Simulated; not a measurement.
# SiPHCl+ (triplet): from Hartree-Fock to the top rungs, cc-pVDZ

Aim: climb from Hartree-Fock through coupled cluster for SiPHCl+ (triplet) at one geometry and basis, and see what each rung misses.

Computed with an electronic-structure code, Gaussian basis. Level: cc-pVDZ, core rule «outside noble gas», up to 15 orbitals frozen.

To be run: UHF; CCSD(T) on ROHF; CCSD(T) on UHF; BCCD(T) on ROHF; CISD; CCSDT(Q) on ROHF; CCSDT(Q) on UHF.

26 further runs of the same task are left out: 6 for a known fault of the program, 7 that didn't finish, 13 set aside as unsound or not needed.

## (1) What is computed

The geometry is a PBE0/def2-TZVP stationary point (not a proven minimum) of the parent state, kept for this charge and spin.

4 atoms, charge 1, spin multiplicity 3.

Atoms are counted from 1 here; the program's logs count them from 0.

Bond lengths: Cl1–Si2 2.068 Å, Si2–P3 2.282 Å, P3–H4 1.429 Å. Angles: Cl1–Si2–P3 112.5°, Si2–P3–H4 96.7°.

In the tables R marks a restricted open-shell determinant and U an unrestricted one; energies count from the table's Hartree-Fock row.

## (2) UHF

Contents of in.yaml:

```yaml
crystal:
  periodic: [false, false, false]
  atoms:
    - {symbol: Cl, position_ang: [0.017539, -0.372733, 1.703409]}
    - {symbol: Si, position_ang: [0.019119, 0.850411, 0.036379]}
    - {symbol: P, position_ang: [-0.080618, -0.331858, -1.912861]}
    - {symbol: H, position_ang: [1.327734, -0.387755, -2.147109]}
basis:
  gaussian: {orbitals: cc-pVDZ}
total_charge: 1
magnetization: {spin_polarized: true, initial_magnetization: 2}
hamiltonian: {xc: hf}
output: {orbitals: {seedname: orbitals}}
```

Started as:

```
$ dft run in.yaml --threads 1 --pin off --events-out ev --progress --plain --max-ram 2393MiB
```

Standard output:

```text
Functional definition: HF
  name "HF"
  cite "Fock, Z. Phys. 61, 126 (1930) doi:10.1007/BF01340294"
  parent pbe
  exchange = exact_x
  correlation = 0
617 factors; integrals over basis functions are off by at most 8.9e-4 eV
mean field evaluation 1: about -29643.5398 eV, gradient 1.6e1 eV
mean field evaluation 2: about -29643.5767 eV, gradient 1.6e1 eV
mean field evaluation 4: about -29645.7119 eV, gradient 2.2e0 eV
mean field evaluation 8: about -29645.8329 eV, gradient 1.7e-1 eV
mean field evaluation 16: about -29644.7276 eV, gradient 5.0e0 eV
mean field evaluation 32: about -29644.2363 eV, gradient 6.4e0 eV
mean field -29645.83462747 eV, -1089.4643278910 hartree, gradient 2.6e-5 eV, S^2 2.063526; 0 other end points of the search recorded, 0 dependent functions left out
reference -29645.83462747 eV, -1089.4643278910 hartree; 24, 22 occupied and 35, 37 virtual orbitals, 617 factors
Total energy: -29645.83462747 eV, -1089.4643278910 hartree
```

It took 1.2 s on 1 thread of Arm Neoverse V2, shared host.

From the report: ⟨S²⟩ of the determinant 2.064 (pure triplet: 2.00).

## (3) CCSD(T) on ROHF

Changes to in.yaml since step 2:

```diff
@@ -10,4 +10,3 @@
 total_charge: 1
-magnetization: {spin_polarized: true, initial_magnetization: 2}
-hamiltonian: {xc: hf}
-output: {orbitals: {seedname: orbitals}}
+magnetization: {spin_polarized: false, initial_magnetization: 2}
+correlation: {method: ccsd_t, electrons: outside_noble_gas}
```

The command is unchanged.

Standard output, shortened:

```text
Functional definition: HF
  name "HF"
  cite "Fock, Z. Phys. 61, 126 (1930) doi:10.1007/BF01340294"
  parent pbe
[...]
617 factors; integrals over basis functions are off by at most 8.9e-4 eV
[...]
mean field -29645.55258765 eV, -1089.4539631190 hartree, gradient 7.4e-6 eV, S^2 2.000000; 2 other end points of the search recorded, 0 dependent functions left out
[...]
determinant -29645.55258765 eV, -1089.4539631190 hartree, with singles and doubles -29654.81284182 eV, -1089.7942711827 hartree
determinant -29642.80019039 eV, -1089.3528143852 hartree, with singles and doubles -29652.27935110 eV, -1089.7011671161 hartree
15 core orbitals not correlated: weight in the atoms' cores, before any rotation towards them, 1.000 or more for the frozen orbitals, at most 0.000 for the correlated occupied ones
reference -29645.55258765 eV, -1089.4539631190 hartree; 9, 7 occupied and 35, 37 virtual orbitals, 617 factors
second order -7.97551581 eV of doubles, -0.13473776 eV of singles
cycle   1  -9.26193540 eV  change   -1.7e-3 eV  update   3.4e-3
[...]
cycle   9  -9.26478774 eV  change    2.8e-7 eV  update   1.5e-5
perturbative correction -0.33575494 eV, -0.0123387663 hartree
Total energy: -29655.15313033 eV, -1089.8067765550 hartree
```

Run time: 4.8 s. Hardware: 1 thread of Arm Neoverse V2, shared host.

From the report: correlation -9.6005 eV; T1 0.036; largest double amplitude 0.05.

## (4) CCSD(T) on UHF

Changes to in.yaml since step 3:

```diff
@@ -10,3 +10,3 @@
 total_charge: 1
-magnetization: {spin_polarized: false, initial_magnetization: 2}
+magnetization: {spin_polarized: true, initial_magnetization: 2}
 correlation: {method: ccsd_t, electrons: outside_noble_gas}
```

Same command.

Standard output, shortened:

```text
Functional definition: HF
  name "HF"
  cite "Fock, Z. Phys. 61, 126 (1930) doi:10.1007/BF01340294"
  parent pbe
[...]
617 factors; integrals over basis functions are off by at most 8.9e-4 eV
[...]
mean field -29645.83462747 eV, -1089.4643278910 hartree, gradient 2.8e-6 eV, S^2 2.063527; 5 other end points of the search recorded, 0 dependent functions left out
determinant -29645.83462747 eV, -1089.4643278910 hartree, with singles and doubles -29654.82812715 eV, -1089.7948329082 hartree
determinant -29643.87027409 eV, -1089.3921392358 hartree, with singles and doubles -29652.57930731 eV, -1089.7121903033 hartree
determinant -29643.22365411 eV, -1089.3683763898 hartree, with singles and doubles -29652.24093718 eV, -1089.6997554306 hartree
15 core orbitals not correlated: weight in the atoms' cores, before any rotation towards them, 1.000 or more for the frozen orbitals, at most 0.000 for the correlated occupied ones
reference -29645.83462747 eV, -1089.4643278910 hartree; 9, 7 occupied and 35, 37 virtual orbitals, 617 factors
second order -7.81157440 eV of doubles, -0.00000000 eV of singles
cycle   1  -8.99450621 eV  change   -1.0e-3 eV  update   2.3e-3
[...]
cycle   9  -8.99618610 eV  change   -3.4e-6 eV  update   1.0e-5
perturbative correction -0.32197700 eV, -0.0118324365 hartree
Total energy: -29655.15279057 eV, -1089.8067640688 hartree
```

It took 6 s on 1 thread of Arm Neoverse V2, shared host.

From the report: ⟨S²⟩ of the determinant 2.064 (pure triplet: 2.00); correlation -9.3182 eV; T1 0.026; largest double amplitude 0.04.

## (5) BCCD(T) on ROHF

Changes to in.yaml since step 4:

```diff
@@ -10,3 +10,3 @@
 total_charge: 1
-magnetization: {spin_polarized: true, initial_magnetization: 2}
-correlation: {method: ccsd_t, electrons: outside_noble_gas}
+magnetization: {spin_polarized: false, initial_magnetization: 2}
+correlation: {method: bccd_t, electrons: outside_noble_gas}
```

The command is unchanged.

Standard output, shortened:

```text
Functional definition: HF
  name "HF"
  cite "Fock, Z. Phys. 61, 126 (1930) doi:10.1007/BF01340294"
  parent pbe
[...]
617 factors; integrals over basis functions are off by at most 8.9e-4 eV
[...]
mean field -29645.55258765 eV, -1089.4539631190 hartree, gradient 7.4e-6 eV, S^2 2.000000; 2 other end points of the search recorded, 0 dependent functions left out
[...]
determinant -29645.55258765 eV, -1089.4539631190 hartree, with singles and doubles -29654.81284182 eV, -1089.7942711827 hartree
determinant -29642.80019039 eV, -1089.3528143852 hartree, with singles and doubles -29652.27935110 eV, -1089.7011671161 hartree
15 core orbitals not correlated: weight in the atoms' cores, before any rotation towards them, 1.000 or more for the frozen orbitals, at most 0.000 for the correlated occupied ones
reference -29645.55258765 eV, -1089.4539631190 hartree; 9, 7 occupied and 35, 37 virtual orbitals, 617 factors
second order -7.97551581 eV of doubles, -0.13473776 eV of singles
cycle   1  -9.25163533 eV  change    8.6e-3 eV  update   2.0e-2
[...]
cycle  12  -9.25025984 eV  change    7.9e-6 eV  update   1.3e-5
perturbative correction -0.35317336 eV, -0.0129788817 hartree
Total energy: -29655.15602085 eV, -1089.8068827796 hartree
```

It took 6 s on 1 thread of Arm Neoverse V2, shared host.

From the report: correlation -9.6034 eV; largest double amplitude 0.04.

## (6) CISD

Changes to in.yaml since step 5:

```diff
@@ -11,2 +11,2 @@
 magnetization: {spin_polarized: false, initial_magnetization: 2}
-correlation: {method: bccd_t, electrons: outside_noble_gas}
+correlation: {active_space: {ras: {orbitals: [7, 2, 35], electrons: 16, max_holes: 2, max_particles: 2}, fixed_orbitals: true}}
```

The command is unchanged.

Standard output:

```text
Functional definition: HF
  name "HF"
  cite "Fock, Z. Phys. 61, 126 (1930) doi:10.1007/BF01340294"
  parent pbe
  exchange = exact_x
  correlation = 0
617 factors; integrals over basis functions are off by at most 8.9e-4 eV
mean field evaluation 1: about -29643.5013 eV, gradient 2.1e1 eV
mean field evaluation 2: about -29643.5363 eV, gradient 2.1e1 eV
mean field evaluation 4: about -29645.4640 eV, gradient 2.2e0 eV
mean field evaluation 8: about -29645.5388 eV, gradient 4.2e-1 eV
mean field evaluation 16: about -29645.5526 eV, gradient 7.4e-6 eV
mean field -29645.55258765 eV, -1089.4539631190 hartree, gradient 7.4e-6 eV, S^2 2.000000; 1 other end points of the search recorded, 0 dependent functions left out
reference -29645.55258765 eV, -1089.4539631190 hartree; 24, 22 occupied and 35, 37 virtual orbitals, 617 factors
state -29653.70653492 eV, -1089.7536151540 hartree
Total energy: -29653.70653492 eV, -1089.7536151540 hartree
```

Wall time 7.5 s (1 thread of Arm Neoverse V2, shared host).

From the report: 514,476 determinants.

## (7) CCSDT(Q) on ROHF

Changes to in.yaml since step 6:

```diff
@@ -11,2 +11,2 @@
 magnetization: {spin_polarized: false, initial_magnetization: 2}
-correlation: {active_space: {ras: {orbitals: [7, 2, 35], electrons: 16, max_holes: 2, max_particles: 2}, fixed_orbitals: true}}
+correlation: {method: ccsdt_q, electrons: outside_noble_gas}
```

Same command.

Standard output, shortened:

```text
Functional definition: HF
  name "HF"
  cite "Fock, Z. Phys. 61, 126 (1930) doi:10.1007/BF01340294"
  parent pbe
[...]
1145 factors; integrals over basis functions are off by at most 1.6e-7 eV
[...]
mean field -29645.55271542 eV, -1089.4539678142 hartree, gradient 7.3e-6 eV, S^2 2.000000; 2 other end points of the search recorded, 0 dependent functions left out
[...]
determinant -29645.55271542 eV, -1089.4539678142 hartree, with singles and doubles -29654.81297997 eV, -1089.7942762598 hartree
determinant -29642.80032676 eV, -1089.3528193969 hartree, with singles and doubles -29652.27947612 eV, -1089.7011717106 hartree
15 core orbitals not correlated: weight in the atoms' cores, before any rotation towards them, 1.000 or more for the frozen orbitals, at most 0.000 for the correlated occupied ones
reference -29645.55271542 eV, -1089.4539678142 hartree; 9, 7 occupied and 35, 37 virtual orbitals, 1145 factors
second order -7.97554618 eV of doubles, -0.13473752 eV of singles
cycle   1  -8.84311862 eV  change   -7.3e-1 eV  update   1.1e-1
[...]
cycle  21  -9.64931543 eV  change   -1.2e-6 eV  update   1.9e-6
perturbative correction -0.02326941 eV, -0.0008551351 hartree
Total energy: -29655.22530026 eV, -1089.8094287508 hartree
```

It took 3.4 min on 1 thread of Arm Neoverse V2, shared host; peak memory 1.3 GiB.

From the report: correlation -9.6726 eV; T1 0.039; largest double amplitude 0.05.

## (8) CCSDT(Q) on UHF

Changes to in.yaml since step 7:

```diff
@@ -10,3 +10,3 @@
 total_charge: 1
-magnetization: {spin_polarized: false, initial_magnetization: 2}
+magnetization: {spin_polarized: true, initial_magnetization: 2}
 correlation: {method: ccsdt_q, electrons: outside_noble_gas}
```

The command is unchanged.

Standard output, shortened:

```text
Functional definition: HF
  name "HF"
  cite "Fock, Z. Phys. 61, 126 (1930) doi:10.1007/BF01340294"
  parent pbe
[...]
1145 factors; integrals over basis functions are off by at most 1.6e-7 eV
[...]
mean field -29645.83475543 eV, -1089.4643325936 hartree, gradient 1.9e-6 eV, S^2 2.063528; 5 other end points of the search recorded, 0 dependent functions left out
determinant -29645.83475543 eV, -1089.4643325936 hartree, with singles and doubles -29654.82826530 eV, -1089.7948379852 hartree
determinant -29643.87042312 eV, -1089.3921447127 hartree, with singles and doubles -29652.57946089 eV, -1089.7121959475 hartree
determinant -29643.22379201 eV, -1089.3683814577 hartree, with singles and doubles -29652.24107556 eV, -1089.6997605159 hartree
15 core orbitals not correlated: weight in the atoms' cores, before any rotation towards them, 1.000 or more for the frozen orbitals, at most 0.000 for the correlated occupied ones
reference -29645.83475543 eV, -1089.4643325936 hartree; 9, 7 occupied and 35, 37 virtual orbitals, 1145 factors
second order -7.81160157 eV of doubles, -0.00000000 eV of singles
cycle   1  -8.56550047 eV  change   -7.5e-1 eV  update   1.1e-1
[...]
cycle  22  -9.36880558 eV  change   -5.3e-7 eV  update   7.5e-7
perturbative correction -0.02774775 eV, -0.0010197111 hartree
Total energy: -29655.23130876 eV, -1089.8096495592 hartree
```

It took 3 min on 1 thread of Arm Neoverse V2, shared host; peak memory 1 GiB.

From the report: ⟨S²⟩ of the determinant 2.064 (pure triplet: 2.00); correlation -9.3966 eV; T1 0.029; largest double amplitude 0.05.

## (9) Misses and costs

The yardstick is UCCSDT(Q), where the cluster series has nearly closed. Rows without a time come out of other runs: HF, MP2 and CCSD of CCSD(T), CCSDT of CCSDT(Q).

Differences are taken before rounding.

```csv
method,energy from the lowest RHF (kcal/mol),from UCCSDT(Q) (kcal/mol),time
RHF,0.00,+223.20,
UHF,-6.50,+216.69,
RMP2,-187.03,+36.17,
UMP2,-186.64,+36.55,
CISD,-188.03,+35.16,7.5 s
RCCSD,-213.65,+9.55,
UCCSD,-213.96,+9.24,
RCCSD(T),-221.39,+1.80,4.8 s
UCCSD(T),-221.39,+1.81,6 s
BCCD(T),-221.46,+1.74,6 s
RCCSDT,-222.52,+0.68,
UCCSDT,-222.56,+0.64,
RCCSDT(Q),-223.06,+0.14,3.4 min
UCCSDT(Q),-223.20,0,3 min
```

Among the levels timed on like hardware and quicker than the yardstick, those that no quicker one beats, quickest first: RCCSD(T) (4.8 s, +1.80 kcal/mol); BCCD(T) (6 s, +1.74 kcal/mol).

## (10) Outcome

| quantity | value |
| --- | --- |
| UCCSDT(Q) below the RHF energy | -9.6787 eV |
| RMP2 from UCCSDT(Q) | +36.17 kcal/mol |
| UMP2 from UCCSDT(Q) | +36.55 kcal/mol |
| RCCSD from UCCSDT(Q) | +9.55 kcal/mol |
| RCCSD(T) from UCCSDT(Q) | +1.80 kcal/mol |
| UCCSD(T) from UCCSDT(Q) | +1.81 kcal/mol |
| RCCSDT(Q) from UCCSDT(Q) | +0.14 kcal/mol |
| levels within 1 kcal/mol (43 meV) | RCCSDT, UCCSDT, RCCSDT(Q) |
| T1 diagnostic | 0.036 |

**Reading.** RCCSD(T) lands +1.80 kcal/mol from the yardstick (0.8 % of the correlation energy). These misses are within one basis, not against nature; the frozen cores of restricted and unrestricted runs differ, which can shift their rows.

For cost: BCCD(T) gets within 1.74 kcal/mol in 6 s, where UCCSDT(Q) took 3 min; the quickest level in the cost chart, RCCSD(T), takes 4.8 s and misses by 1.80 kcal/mol.
